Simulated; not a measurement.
Task: Ir (fcc (Cu type), Fm-3m) is relaxed with the unnamed program at the PBE level (PAW). What lattice parameters of the conventional cell result?

Result: a = 3.871 Å.

Measured, for comparison: a (Å) 3.831 [static lattice; 0 K; as given in Daniel Mejia-Rodriguez, S. B. Trickey, Physical review. B. (2018), arXiv:1807.09216] against 3.871. The calculation is for a static lattice.

Symmetry was held in the PBE relaxation. No spin polarisation was allowed. Spin–orbit coupling is left out wherever it is not named.

Potentials: the later of the program's two PAW sets.
